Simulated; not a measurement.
In DFT-LDA with PAW potentials, Pd in the fcc (Cu type) structure (Fm-3m) relaxes to a = 3.839 Å. Pd has 12 nearest neighbours from 2.71 Å (cuboctahedral).

Electronic character: metallic (no gap).

Measured, for comparison: a (Å) 3.876 [static lattice; 0 K; as given in Daniel Mejia-Rodriguez, S. B. Trickey, Physical review. B. (2018), arXiv:1807.09216] against 3.839. The calculation is for a static lattice.

The LDA relaxation kept the symmetry of its start. No spin polarisation was allowed. Spin–orbit coupling is left out wherever it is not named.

Potentials: the earlier of the program's two PAW sets. The files were generated under PBE; for other functionals the program regenerates the frozen cores, and for LDA and PBEsol the local potential too.
